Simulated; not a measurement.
A surface is cut from this relaxed crystal of TlSn:

Space group P4/mmm (No. 123). a = 3.309 Å, b = 3.309 Å, c = 5.014 Å, α = 90.00°, β = 90.00°, γ = 90.00°
```
atom site symmetry x y z
  Tl    1a     4/mmm  0.0000  0.0000  0.0000
  Sn    1d     4/mmm  0.5000  0.5000  0.5000
```

Miller indices refer to the conventional cell of P4/mmm (No. 123), a = 3.309 Å, b = 3.309 Å, c = 5.014 Å, α = 90.00°, β = 90.00°, γ = 90.00°.

The (001) slab of 7 planes, 15.0 Å thick with 15 Å of vacuum as cut; outer planes Sn (top) and Sn (bottom).

The calculation used an electronic-structure code, DFT PBEsol, scalar-relativistic, plane waves, PAW. Plane waves to 420 eV, a k mesh through Γ of 10×10×1 on the computed 7-atom cell and Gaussian smearing (0.10 eV); no spin polarisation. The cell repeats along c with a dipole correction in the vacuum.

The slab isn't stoichiometric (Tl3Sn4), so its surface energy depends on the chemical potentials; it is given with the excess atoms taken from the element's standard state, a limit at which the compound may itself be unstable, so the figure can be too low.

Results for the relaxed slab:

```json
{
  "Surface energy with the excess atoms taken from the elements": "0.56 J/m²",
  "Work function": "4.02 eV"
}
```

Relaxation lowers the energy by 0.010 J/m² a face; the largest move is 0.108 Å.

```tsv
plane (bottom to top)	atoms	spacing to next, bulk (Å)	relaxed (Å)	change (%)
1	Sn	2.507	2.414	-3.7
2	Tl	2.507	2.496	-0.4
3	Sn	2.507	2.503	-0.1
4	Tl	2.507	2.503	-0.1
5	Sn	2.507	2.496	-0.4
6	Tl	2.507	2.414	-3.7
7	Sn
```

Spin-orbit coupling is left out, which matters for the bands of heavy elements.

Run times: 6 of the runs behind this (inputs of 2 to 7 atoms) took 1.1 to 94 s of wall time each (median 28 s), on 1 to 4 threads of Arm Neoverse V2 or Intel Xeon Platinum 8488C (Sapphire Rapids), where recorded. Among them: PBEsol single point (2 runs, 2 to 7 atoms), 3.1 to 32 s each on one thread; PBEsol relaxation (7 atoms), 85 s on one thread; PBEsol cell relaxation (2 atoms), 94 s on one thread. Each time covers all that its run computed. Some hosts were shared, and the program was a development build.
